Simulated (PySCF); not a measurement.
# CH2O: excited-state relaxation, vibronic structure

What do calculations give for the excited-state relaxation, vibronic structure of CH2O (`C=O`)?

Computed with PySCF 2.14.0 and routines of our own; the level stands in each step. Atoms count from 0.

**What is known from experiment.**

Formaldehyde is a planar molecule in its electronic ground state, X̃ ¹A₁. The ground-state rotational constants from earlier work, based on microwave frequencies and combination differences, are A″ = 281970.572 ± 0.024 MHz, B″ = 38836.0455 ± 0.0013 MHz and C″ = 34002.2034 ± 0.0012 MHz, as quoted in [1]. A fit to the Doppler-limited ultraviolet 2₀¹4₀³ band of the vapour at 293 K and 50 Pa gives 281970.85 ± 0.27, 38836.53 ± 0.27 and 34002.67 ± 0.16 MHz [1]. The two sets differ by less than 0.5 MHz, though for C″ this is about three times the fit uncertainty; the earlier set is the more precise. All these constants include zero-point motion. Those of the equilibrium structure are higher, by roughly 1 % for A and less for B and C.

The near-ultraviolet absorption leads to the Ã ¹A₂ state, which is pyramidal at equilibrium. Laser absorption at 293 K places the origin of the 2₀¹4₀³ band at 30340.08 cm⁻¹ and that of the 2₀²4₀¹ band at 919120592 ± 48 MHz, where the uncertainty is that of the fit only and the absolute accuracy is about 600 MHz [1]. Both upper levels carry quanta of C=O stretching and out-of-plane bending, so neither origin is a vertical or a 0–0 excitation energy. The upper-state constants A′, B′ and C′ are 246402.8 ± 4.0, 33158.0 ± 1.9 and 30268.8 ± 2.3 MHz for the level 2¹4³, and 259111.6 ± 4.3, 32952.3 ± 3.3 and 29764.4 ± 3.9 MHz for 2²4¹ [1]. Data at the high-wavenumber end were excluded from the 2₀¹4₀³ fit because line positions there were strongly perturbed [1].

Dual-comb spectroscopy of the vapour, at a resolution of 50 GHz, identified individual rovibronic transitions at 873.8, 874.6 and 875.4 THz (each ± 0.1 THz) in the 4₀³ band, and at 884.5 ± 0.2, 885.3 ± 0.2 and 886.2 ± 0.1 THz in the 2₀¹4₀¹ band [2]. These are not band maxima.

Photoionization of the gas, made by pyrolysis of paraformaldehyde, gives an appearance energy of 10.88 ± 0.04 eV for H₂CO⁺, from a linear extrapolation at threshold [3]. The source finds it in excellent agreement with the literature ionization energy [3].

The vibrational frequencies come from molecules in cold solids. In an argon matrix at 11 K, formaldehyde from irradiated methanol ice has its C=O stretch at 1742.1 cm⁻¹ and its CH₂ scissoring mode at 1499.1 cm⁻¹ [5]. Formaldehyde ice at 15 K absorbs near 1727 cm⁻¹ and at 1499 and 1253 cm⁻¹ [4]; the last band is probably the CH₂ rock. Formaldehyde formed from OCS and hydrogen atoms on amorphous water ice at 10 K has bands at 1720 and 1500 cm⁻¹ [6]. The C=O stretch is thus 15 to 22 cm⁻¹ lower in the ices than in argon, presumably through stronger intermolecular interactions, while the scissoring mode hardly moves. For the C=O stretch, the argon value is the closest of these to the free molecule. Harmonic frequencies for both modes lie higher than the observed fundamentals, by roughly 30 cm⁻¹, because of anharmonicity.

Sources

[1] "Spectroscopy of formaldehyde in the 30140-30790cm^-1 range" (2008, arXiv:0804.0207)
[2] "Broadband near-ultraviolet dual comb spectroscopy" (2023, arXiv:2312.07038)
[3] "Experimental Characterization of the Isomer-Selective Generation of the Astrochemically Relevant Hydroxymethylene Radical Cation (HCOH•+/DCOH•+)" (2024, doi:10.1021/acs.jpclett.4c02374)
[4] "H-atom addition and abstraction reactions in mixed CO, H2CO and CH3OH ices: an extended view on complex organic molecule formation" (2016, arXiv:1606.01049)
[5] "VIZSLA -- Versatile Ice Zigzag Sublimation Setup for Laboratory Astrochemistry" (2021, arXiv:2107.00445)
[6] "Successive H-atom addition to solid OCS on compact amorphous solid water" (2021, arXiv:2109.02296)

The runs below aren't set against these values.

### 1 The system as given

4 atoms, charge 0, multiplicity 1; geometry from: GFN2-xTB.

### 2 Relaxing the molecule at B3LYP/6-31+G*

Job settings and geometry (Å):

```
{"job": {"xc": "B3LYP", "basis": "6-31+G*", "grid": 1, "kind": "geom"}, "charge": 0, "multiplicity": 1}
C      0.003175     0.001019    -0.005928
O      1.176539    -0.209213    -0.014559
H     -0.748437    -0.806190     0.003826
H     -0.421043     1.019157    -0.006192
```

Launch:

```sh
$ OMP_NUM_THREADS=1 python excited_run.py task.json out
```

One launch serves the whole session: the jobs run in the order shown.

Output:

```text
step   0  E = -114.50648400  max force = 0.029477
step   1  E = -114.50709550  max force = 0.002249
step   2  E = -114.50709737  max force = 0.000772
step   3  E = -114.50709873  max force = 0.000573
step   4  E = -114.50709956  max force = 0.000064
optimisation converged
```

Wall time 1.5 s (1 thread of Arm Neoverse V2, shared host); peak memory 0.23 GiB.

The steps of the relaxation:

```tsv
step	energy from step 0 (eV)	largest force component (eV/Å)
0	0.0000	1.5158
1	-0.0166	0.1156
2	-0.0167	0.0397
3	-0.0167	0.0295
4	-0.0168	0.0033
```

Distances of close pairs at the start and the end, largest changes first:

```tsv
bond	before (Å)	after (Å)	change (Å)
C0–O1	1.192	1.210	+0.018
C0–H3	1.103	1.109	+0.006
C0–H2	1.103	1.109	+0.006
```

The end geometry stands in the next job.

```tsv
at the end point	value
point group (found at 0.08 Å tolerance)	C2v
rotational constants (GHz, main isotopes)	282.9, 38.593, 33.960
dipole moment (D)	2.52
```

### 3 Excited-state relaxation: TDA B3LYP/6-31+G*

Job settings and geometry (Å):

```
{"job": {"kind": "xopt", "state": "S1", "method": "TDA", "freq": true, "xc": "B3LYP", "basis": "6-31+G*", "grid": 1}, "charge": 0, "multiplicity": 1}
C      0.031553    -0.005611    -0.020891
O      1.221773    -0.221113    -0.029955
H     -0.711934    -0.827837    -0.011114
H     -0.376865     1.024971    -0.021319
```

Level: TDA B3LYP/6-31+G* excited-state geometry optimisation, gas phase.

Output:

```text
final grid: 15304 points
cycle   1  E = -114.4003129148  dE =  2.113e-01  |g| = 7.095e-01  |ddm| = 1.748e+00
cycle   2  E = -113.8837237809  dE =  5.166e-01  |g| = 1.723e+00  |ddm| = 2.005e+00
cycle   3  E = -114.5067677330  dE = -6.230e-01  |g| = 3.544e-02  |ddm| = 1.491e+00
cycle   4  E = -114.5069420430  dE = -1.743e-04  |g| = 2.513e-02  |ddm| = 5.058e-02
cycle   5  E = -114.5070917688  dE = -1.497e-04  |g| = 5.975e-03  |ddm| = 2.019e-02
cycle   6  E = -114.5070991423  dE = -7.374e-06  |g| = 1.442e-03  |ddm| = 5.370e-03
cycle   7  E = -114.5070995562  dE = -4.139e-07  |g| = 9.338e-05  |ddm| = 1.409e-03
cycle   8  E = -114.5070995578  dE = -1.593e-09  |g| = 1.175e-05  |ddm| = 5.812e-05
cycle   9  E = -114.5070995579  dE = -3.115e-11  |g| = 4.885e-07  |ddm| = 1.276e-05
converged SCF energy = -114.5070995579

vertical S1 at the ground-state geometry: 4.0030 eV
step    E(state)/Eh    max force   excitation/eV  root
  0    -114.36158961   0.109203     3.9486      1
  1    -114.36796411   0.022443     3.5288      1
  2    -114.36951730   0.011788     3.4832      1
  3    -114.37010961   0.003484     3.3926      1
  4    -114.37038987   0.004610     3.2161      1
  5    -114.37061036   0.006883     3.1308      1
  6    -114.37079822   0.005352     3.0592      1
  7    -114.37025678   0.008815     3.2415      1
  8    -114.37076479   0.003459     3.1468      1
  9    -114.37085031   0.001134     3.1129      1
 10    -114.37085774   0.000781     3.0876      1
 11    -114.37085883   0.000337     3.0939      1
optimisation converged
vertical emission 3.0939 eV, adiabatic 3.7073 eV, Stokes shift 0.9091 eV, reorganisation 0.2957 (excited) and 0.6134 eV (ground)
zero-point change -0.0842 eV, 0-0 energy 3.6231 eV
frequencies of the excited state (cm-1): 607 916 1316 1380 3036 3137
```

It took 21 s on 1 thread of Arm Neoverse V2, shared host; peak memory 0.26 GiB.

Key values:

```tsv
quantity	value
vertical absorption, S1	4.00 eV
adiabatic energy, S1	3.71 eV
vertical emission, S1	3.09 eV
Stokes shift, S1	0.91 eV
geometry moved (RMSD), S1	0.158 Å
```

Bonds of the start that changed most:

```tsv
bond	start (Å)	end (Å)
C0–O1	1.210	1.302
C0–H2	1.109	1.097
C0–H3	1.109	1.097
```

### 4 Excited-state relaxation: UKS B3LYP/6-31+G*

Job settings and geometry (Å):

```
{"job": {"kind": "xopt", "state": "T1", "method": "UKS", "freq": true, "xc": "B3LYP", "basis": "6-31+G*", "grid": 1}, "charge": 0, "multiplicity": 1}
C      0.031553    -0.005611    -0.020891
O      1.221773    -0.221113    -0.029955
H     -0.711934    -0.827837    -0.011114
H     -0.376865     1.024971    -0.021319
```

Level: UKS B3LYP/6-31+G* excited-state geometry optimisation, gas phase.

Output:

```text
final grid: 15304 points
cycle   1  E = -114.4003129148  dE =  2.113e-01  |g| = 7.095e-01  |ddm| = 1.748e+00
cycle   2  E = -113.8837237809  dE =  5.166e-01  |g| = 1.723e+00  |ddm| = 2.005e+00
cycle   3  E = -114.5067677330  dE = -6.230e-01  |g| = 3.544e-02  |ddm| = 1.491e+00
cycle   4  E = -114.5069420430  dE = -1.743e-04  |g| = 2.513e-02  |ddm| = 5.058e-02
cycle   5  E = -114.5070917688  dE = -1.497e-04  |g| = 5.975e-03  |ddm| = 2.019e-02
cycle   6  E = -114.5070991423  dE = -7.374e-06  |g| = 1.442e-03  |ddm| = 5.370e-03
cycle   7  E = -114.5070995562  dE = -4.139e-07  |g| = 9.338e-05  |ddm| = 1.409e-03
cycle   8  E = -114.5070995578  dE = -1.593e-09  |g| = 1.175e-05  |ddm| = 5.812e-05
cycle   9  E = -114.5070995579  dE = -3.115e-11  |g| = 4.885e-07  |ddm| = 1.276e-05
converged SCF energy = -114.5070995579

vertical T1 at the ground-state geometry: 3.3593 eV
step    E(state)/Eh    max force   <S^2>
  0    -114.38541252   0.121050    2.0056
  1    -114.39424316   0.041056    2.0057
  2    -114.39560822   0.011031    2.0057
  3    -114.39599684   0.004831    2.0057
  4    -114.39629779   0.028799    2.0057
  5    -114.39665046   0.017046    2.0058
  6    -114.39730578   0.018933    2.0057
  7    -114.39695508   0.018345    2.0058
  8    -114.39848958   0.011493    2.0057
  9    -114.39855229   0.010360    2.0057
 10    -114.39879658   0.006019    2.0058
 11    -114.39907542   0.003368    2.0058
 12    -114.39914628   0.002506    2.0058
 13    -114.39920428   0.000835    2.0058
 14    -114.39921335   0.000298    2.0058
optimisation converged
vertical emission 1.9542 eV, adiabatic 2.9357 eV, Stokes shift 1.4050 eV, reorganisation 0.4235 (excited) and 0.9815 eV (ground)
zero-point change -0.0909 eV, 0-0 energy 2.8448 eV
frequencies of the excited state (cm-1): 775 890 1291 1317 2960 3053
```

Run time: 15 s. Hardware: 1 thread of Arm Neoverse V2, shared host; peak memory 0.26 GiB.

From this job:

```tsv
quantity	value
vertical gap at the ground-state geometry, T1	3.36 eV
adiabatic energy, T1	2.94 eV
vertical gap at the relaxed geometry, T1	1.95 eV
difference of the two gaps, T1	1.41 eV
geometry moved (RMSD), T1	0.223 Å
```

Bonds of the start that changed most:

```tsv
bond	start (Å)	end (Å)
C0–O1	1.210	1.311
C0–H3	1.109	1.102
C0–H2	1.109	1.102
```

### 5 Excited-state relaxation: TDA B3LYP/6-31+G*

Job settings and geometry (Å):

```
{"job": {"kind": "xopt", "state": "T1", "method": "TDA", "xc": "B3LYP", "basis": "6-31+G*", "grid": 1}, "charge": 0, "multiplicity": 1}
C      0.031553    -0.005611    -0.020891
O      1.221773    -0.221113    -0.029955
H     -0.711934    -0.827837    -0.011114
H     -0.376865     1.024971    -0.021319
```

Level: TDA B3LYP/6-31+G* excited-state geometry optimisation, gas phase.

Output:

```text
final grid: 15304 points
cycle   1  E = -114.4003129148  dE =  2.113e-01  |g| = 7.095e-01  |ddm| = 1.748e+00
cycle   2  E = -113.8837237809  dE =  5.166e-01  |g| = 1.723e+00  |ddm| = 2.005e+00
cycle   3  E = -114.5067677330  dE = -6.230e-01  |g| = 3.544e-02  |ddm| = 1.491e+00
cycle   4  E = -114.5069420430  dE = -1.743e-04  |g| = 2.513e-02  |ddm| = 5.058e-02
cycle   5  E = -114.5070917688  dE = -1.497e-04  |g| = 5.975e-03  |ddm| = 2.019e-02
cycle   6  E = -114.5070991423  dE = -7.374e-06  |g| = 1.442e-03  |ddm| = 5.370e-03
cycle   7  E = -114.5070995562  dE = -4.139e-07  |g| = 9.338e-05  |ddm| = 1.409e-03
cycle   8  E = -114.5070995578  dE = -1.593e-09  |g| = 1.175e-05  |ddm| = 5.812e-05
cycle   9  E = -114.5070995579  dE = -3.115e-11  |g| = 4.885e-07  |ddm| = 1.276e-05
converged SCF energy = -114.5070995579

vertical T1 at the ground-state geometry: 3.3436 eV
step    E(state)/Eh    max force   excitation/eV  root
  0    -114.38597771   0.121023     3.2850      1
  1    -114.39444924   0.038065     2.8913      1
  2    -114.39559052   0.008756     2.7223      1
  3    -114.39604791   0.006121     2.5958      1
  4    -114.39581569   0.032534     2.1726      1
  5    -114.39674563   0.024918     2.2973      1
  6    -114.39721766   0.020865     2.2931      1
  7    -114.39904758   0.003685     2.1491      1
  8    -114.39624488   0.018871     1.4925      1
  9    -114.39901631   0.005675     1.8560      1
 10    -114.39927810   0.001842     1.9655      1
 11    -114.39929341   0.001418     2.0062      1
 12    -114.39929802   0.000126     1.9985      1
optimisation converged
vertical emission 1.9985 eV, adiabatic 2.9334 eV, Stokes shift 1.3451 eV, reorganisation 0.4102 (excited) and 0.9349 eV (ground)
```

Wall time 6.9 s (1 thread of Arm Neoverse V2, shared host); peak memory 0.28 GiB.

In short:

```tsv
quantity	value
vertical gap at the ground-state geometry, T1	3.34 eV
adiabatic energy, T1	2.93 eV
vertical gap at the relaxed geometry, T1	2.00 eV
difference of the two gaps, T1	1.35 eV
geometry moved (RMSD), T1	0.224 Å
```

Bonds of the start that changed most:

```tsv
bond	start (Å)	end (Å)
C0–O1	1.210	1.302
C0–H3	1.109	1.102
C0–H2	1.109	1.102
```

### 6 Vibronic structure: TDA B3LYP/6-31+G*

Job settings and geometry (Å):

```
{"job": {"kind": "vib", "tda": true, "freq": true, "xc": "B3LYP", "basis": "6-31+G*", "grid": 1}, "charge": 0, "multiplicity": 1}
C      0.031553    -0.005611    -0.020891
O      1.221773    -0.221113    -0.029955
H     -0.711934    -0.827837    -0.011114
H     -0.376865     1.024971    -0.021319
```

With the program's defaults for keys left out, this is: TDA B3LYP/6-31+G* vertical-gradient vibronic structure (displaced harmonic oscillators, Condon), gas phase.

Output:

```text
final grid: 15304 points
cycle   1  E = -114.4003129148  dE =  2.113e-01  |g| = 7.095e-01  |ddm| = 1.748e+00
cycle   2  E = -113.8837237809  dE =  5.166e-01  |g| = 1.723e+00  |ddm| = 2.005e+00
cycle   3  E = -114.5067677330  dE = -6.230e-01  |g| = 3.544e-02  |ddm| = 1.491e+00
cycle   4  E = -114.5069420430  dE = -1.743e-04  |g| = 2.513e-02  |ddm| = 5.058e-02
cycle   5  E = -114.5070917688  dE = -1.497e-04  |g| = 5.975e-03  |ddm| = 2.019e-02
cycle   6  E = -114.5070991423  dE = -7.374e-06  |g| = 1.442e-03  |ddm| = 5.370e-03
cycle   7  E = -114.5070995562  dE = -4.139e-07  |g| = 9.338e-05  |ddm| = 1.409e-03
cycle   8  E = -114.5070995578  dE = -1.593e-09  |g| = 1.175e-05  |ddm| = 5.812e-05
cycle   9  E = -114.5070995579  dE = -3.115e-11  |g| = 4.885e-07  |ddm| = 1.276e-05
converged SCF energy = -114.5070995579

Singlet excitations (eV, f): 4.003 (0.0000)  6.909 (0.0335)  7.661 (0.0284)  7.899 (0.0541)  8.384 (0.0000)  9.107 (0.0014)

State S1  4.0030 eV  f = 0.00000  H->L 0.99
  relaxed dipole 1.599 D, largest gradient of the excitation energy 0.1228 Eh/bohr
  mode    cm-1        S   lambda/meV  Raman
    4   1824.0    0.9348     211.4   1.000
    3   1544.2    0.0411       7.9   0.032
    5   2933.1    0.0212       7.7   0.059
  reorganisation energy 0.2270 eV, total S 0.997, 0-0 3.7760 eV
  absorption maximum 3.776 eV, width 0.264 eV

State S2  6.9091 eV  f = 0.03349  H->L+1 0.99
  relaxed dipole 2.614 D, largest gradient of the excitation energy 0.0221 Eh/bohr
  mode    cm-1        S   lambda/meV  Raman
    3   1544.2    0.0317       6.1   0.962
    4   1824.0    0.0172       3.9   0.726
    5   2933.1    0.0092       3.3   1.000
  reorganisation energy 0.0133 eV, total S 0.058, 0-0 6.8958 eV
  absorption maximum 6.896 eV, width 0.038 eV

State S4  7.8995 eV  f = 0.05406  H->L+3 0.99
  relaxed dipole 0.028 D, largest gradient of the excitation energy 0.0267 Eh/bohr
  mode    cm-1        S   lambda/meV  Raman
    3   1544.2    0.2827      54.1   1.000
  reorganisation energy 0.0543 eV, total S 0.283, 0-0 7.8452 eV
  absorption maximum 7.845 eV, width 0.038 eV

State T1  3.3436 eV  f = 0.00000  H->L 0.99
  relaxed dipole 1.473 D, largest gradient of the excitation energy 0.1348 Eh/bohr
  mode    cm-1        S   lambda/meV  Raman
    4   1824.0    1.0804     244.3   1.000
    5   2933.1    0.0424      15.4   0.101
    3   1544.2    0.0276       5.3   0.018
  reorganisation energy 0.2650 eV, total S 1.150, 0-0 3.0786 eV
  absorption maximum 3.305 eV, width 0.476 eV
```

Wall time 0.85 s (1 thread of Arm Neoverse V2, shared host); peak memory 0.28 GiB.

### 7 What came out

```
                                                                                        quantity                     value
                                                                                     point group                       C2v
                                                            rotational constants (main isotopes)  282.89, 38.59, 33.96 GHz
                                             vertical absorption, S1 (step 3, TDA B3LYP/6-31+G*)                   4.00 eV
                                                adiabatic energy, S1 (step 3, TDA B3LYP/6-31+G*)                   3.71 eV
                                               vertical emission, S1 (step 3, TDA B3LYP/6-31+G*)                   3.09 eV
                                                    Stokes shift, S1 (step 3, TDA B3LYP/6-31+G*)                   0.91 eV
                       vertical gap at the ground-state geometry, T1 (step 4, UKS B3LYP/6-31+G*)                   3.36 eV
                                                adiabatic energy, T1 (step 4, UKS B3LYP/6-31+G*)                   2.94 eV
                            vertical gap at the relaxed geometry, T1 (step 4, UKS B3LYP/6-31+G*)                   1.95 eV
                                      difference of the two gaps, T1 (step 4, UKS B3LYP/6-31+G*)                   1.41 eV
                       vertical gap at the ground-state geometry, T1 (step 5, TDA B3LYP/6-31+G*)                   3.34 eV
                                                adiabatic energy, T1 (step 5, TDA B3LYP/6-31+G*)                   2.93 eV
                            vertical gap at the relaxed geometry, T1 (step 5, TDA B3LYP/6-31+G*)                   2.00 eV
                                      difference of the two gaps, T1 (step 5, TDA B3LYP/6-31+G*)                   1.35 eV
S1: vertical, reorganisation, 0-0, total S (step 6, TDA B3LYP/6-31+G*, modes from B3LYP/6-31+G*)  4.00, 0.23, 3.78 eV; 1.0
S2: vertical, reorganisation, 0-0, total S (step 6, TDA B3LYP/6-31+G*, modes from B3LYP/6-31+G*)  6.91, 0.01, 6.90 eV; 0.1
S4: vertical, reorganisation, 0-0, total S (step 6, TDA B3LYP/6-31+G*, modes from B3LYP/6-31+G*)  7.90, 0.05, 7.85 eV; 0.3
```

**Reading.** Relaxing lowered the energy by 0.017 eV in 4 steps; the close pair that moved most is C0–O1, from 1.192 to 1.210 Å. In steps 3, 5 (excited-state relaxation), among the bonds C0–O1 changes most, from 1.210 to 1.302 Å. In step 4 (excited-state relaxation), among the bonds C0–O1 changes most, from 1.210 to 1.311 Å. Where no frequencies were run, the relaxed excited state may be a saddle. The vibronic model keeps the ground-state modes and shifts them along the gradient alone, so it can miss much of the relaxation that a full optimisation finds. ΔSCF (UKS) and response values aren't on one footing and may follow different states, so their differences aren't method errors alone, and singlets and triplets from the two don't rank.
